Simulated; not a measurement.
Band gap of 2H-SiC at the measured cell as the share of exact exchange is varied in the full-range PBE0 form (plane-wave PAW, no spin–orbit coupling; the standard share is 25 %).

```json
[
 {"exact exchange (%)": "10", "gap (eV)": "2.88"},
 {"exact exchange (%)": "40", "gap (eV)": "4.85"},
 {"exact exchange (%)": "50", "gap (eV)": "5.53"},
 {"exact exchange (%)": "75", "gap (eV)": "7.27"}
]
```

Problem. Fit a straight line to the open gaps and predict the gap at 30 % exact exchange.

Solution. With x the share in % and y the gap in eV: means 43.8 and 5.133; Σ(Δx Δy) = 146, Σ(Δx²) = 2170, so the slope is 0.0675 eV per %. At x = 30: 5.133 + 0.0675 × (30 − 43.8) = 4.20 eV. The run gives 4.18 eV.

The reference gap, 3.33 eV (measured, temperature not stated, not corrected to a static lattice; as tabulated in Deguchi et al. (2016), arXiv:1512.06930), is met at about 17 %; that share is tuned to the measurement and also absorbs what the calculation leaves out.
